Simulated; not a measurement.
bcc Cs: LDA at its full settings (plane-wave cutoff 520 eV, 14×14×14 k mesh, Fermi–Dirac smearing 0.05 eV, scalar-relativistic PAW data made under PBE) and at cheaper ones, in a cell of 1 atom with Γ-centred meshes.

| level and setting | lattice parameter a (Å) | bulk modulus B0 (GPa) |
|---|---|---|
| LDA | 5.766 | 2.4 |
| LDA (Γ point alone) | 6.182 | 5.2 |
| LDA (4×4×4 k mesh) | 5.713 | 2.3 |

Largest shifts from the full settings: lattice constant a +7.21 % (LDA (Γ point alone)), against a difference of -4.52 % of the full result from the reference 6.039 Å (measured, low-temperature or extrapolated to 0 K; zero-point anharmonic expansion removed; as tabulated in Csonka et al. (2009), arXiv:0903.4037); bulk modulus more than doubled, from 2.4 to 5.2 GPa (LDA (Γ point alone)), where the full result lies only slightly above the reference 2.1 GPa (measured, corrected for temperature and zero-point phonon effects, sources range from 2.1 to 2.3; as tabulated in Levämäki et al. (2014), arXiv:1402.3671).

The program's density-functional and Hartree–Fock values are scalar-relativistic unless marked +SOC, with PAW data made under PBE.

Run with cheap settings on purpose, which may leave them unconverged: LDA (4×4×4 k mesh), LDA (Γ point alone).

The program is a first-principles code.
